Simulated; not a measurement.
**Sb2S3: computed property card**

Sb₂S₃:
```
CELL_PARAMETERS angstrom
     11.03397     0.00000     0.00000
      0.00000     3.81140     0.00000
      0.00000     0.00000    10.79968
ATOMIC_POSITIONS crystal
  Sb 0.97924 0.25000 0.17433
  Sb 0.47924 0.25000 0.32567
  Sb 0.02076 0.75000 0.82567
  Sb 0.52076 0.75000 0.67433
  Sb 0.65601 0.25000 0.96724
  Sb 0.15601 0.25000 0.53276
  Sb 0.34399 0.75000 0.03276
  Sb 0.84399 0.75000 0.46724
  S  0.28769 0.25000 0.19309
  S  0.78769 0.25000 0.30691
  S  0.71231 0.75000 0.80691
  S  0.21231 0.75000 0.69309
  S  0.45009 0.25000 0.87283
  S  0.95009 0.25000 0.62717
  S  0.54991 0.75000 0.12717
  S  0.04991 0.75000 0.37283
  S  0.62560 0.25000 0.55830
  S  0.12560 0.25000 0.94170
  S  0.37440 0.75000 0.44170
  S  0.87440 0.75000 0.05830
```

Space group Pnma (No. 62); conventional cell a = 11.034 Å, b = 3.811 Å, c = 10.800 Å, α = β = γ = 90.00°.

Method: LDA in a plane-wave PAW code. Geometry: relaxed at this level of theory. Other levels are named where they apply.

Cell and energy:

```json
{
 "volume_per_atom": "22.71 Å³",
 "density": "4.97 g/cm³",
 "Formation energy from the elements (no fitted shifts)": "-0.31 eV/atom"
}
```

Electronic structure:

```json
{
  "band_gap": "1.09 eV (smallest direct gap 1.09 eV)",
  "valence_band_maximum": "on the Γ–Z line, 27 % of the way from Γ (k = 0.000, 0.000, 0.135 in fractions of the reciprocal vectors)",
  "conduction_band_minimum": "at Γ",
  "electron_effective_mass": "0.28, 0.54, 1.2 mₑ (principal values)",
  "hole_effective_mass": "0.46, 1.0, 1.2 mₑ (principal values)"
}
```

Mechanics:

```json
{
  "Bulk modulus (Birch–Murnaghan fit)": "34.1 GPa",
  "Pressure derivative B′": "8.4",
  "Elastic constants (relaxed ions, GPa)": "C11 = 45.2, C22 = 104, C33 = 68.3, C12 = 22.2, C13 = 18.5, C23 = 33.6, C44 = 35.6, C55 = 18.8, C66 = 11.4",
  "mechanical_stability": "stable (all eigenvalues of C positive)",
  "hill_bulk_and_shear_moduli": "37.7 and 20.9 GPa",
  "Young's modulus": "52.8 GPa",
  "Poisson's ratio": "0.27",
  "debye_temperature_from_the_elastic_constants": "240 K"
}
```

Phonons:

```json
{
 "Highest zone-centre frequency (without LO–TO term)": "323 cm⁻¹",
 "zone_centre_stability": "no imaginary mode at Γ"
}
```

Measured values beside these (the calculation is for a static lattice, so differences also hold thermal and zero-point effects unless the basis says static lattice):

```tsv
quantity	measured	LDA	basis and source
gap (eV)	1.73	1.09 (no spin–orbit coupling)	indirect, UV-vis, bulk at ambient condition; temperature not stated; as given in Phase transition mechanism and bandgap engineering of Sb2S3 at gigapascal pressures (2021), PMC9814834
ΔH_f (eV/atom)	-0.42	-0.31	room temperature; 298 K; as given in Amanda Wang, Ryan Kingsbury, Matthew McDermott et al., Scientific Reports (2021), doi:10.1038/s41598-021-94550-5
```

The LDA relaxation kept the symmetry of its start. A crystal of weakly bound chains computed without a dispersion correction: the cell and the soft elastic constants depend strongly on that. The references are the lowest solids computed at this level, not always the standard phases. Spin–orbit coupling is left out wherever it is not named.

Potentials: the later of the program's two PAW sets.
